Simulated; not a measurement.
With the unnamed program at the r²SCAN+D4 level (PAW), Al in the fcc (Cu type) structure (Fm-3m) relaxes to a = 3.976 Å. Al has 12 nearest neighbours from 2.81 Å (cuboctahedral).

Electronic character: metallic (no gap).

Measured, for comparison: a (Å) 4.018 [static lattice; 0 K; as given in Daniel Mejia-Rodriguez, S. B. Trickey, Physical review. B. (2018), arXiv:1807.09216] against 3.976. The calculation is for a static lattice.

Symmetry was held in the r²SCAN+D4 relaxation. The pairwise dispersion correction was not fitted to metals.

Potentials: the later of the program's two PAW sets.
